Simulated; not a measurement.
ZrSi$_{2}$ in space group Cmcm (No. 63; Zr on 4c, Si on 4c, Si on 4c), DFT-PBE with PAW potentials, all energies at zero smearing, with the estimated change up to a 700 eV cutoff added, with one set of potentials and settings (totals compare only within such a set). Cell of 6 atoms (2 Zr, 4 Si): -10914.904 eV.

```csv
element,reference phase,E (eV/atom)
Zr,"P6_3/mmc, 2 atoms in the cell",-4183.8362
Si,"Fd-3m, 2 atoms in the cell",-635.8096
```

Formation energy per atom, worked out: (-10914.904 − 2×(-4183.8362) − 4×(-635.8096))/6 = -0.666 eV/atom (-64 kJ per mol of atoms), at 0 K, without zero-point energy or fitted corrections.

Measured, for comparison: ΔH_f (eV/atom) -0.62 [room temperature; 298 K; as given in Amanda Wang, Ryan Kingsbury, Matthew McDermott et al., Scientific Reports (2021), doi:10.1038/s41598-021-94550-5] against -0.67. The calculation is for a static lattice.

The PBE relaxation kept the symmetry of its start. No spin polarisation was allowed. The references are the lowest solids computed at this level, not always the standard phases.

Potentials: the later of the program's two PAW sets.
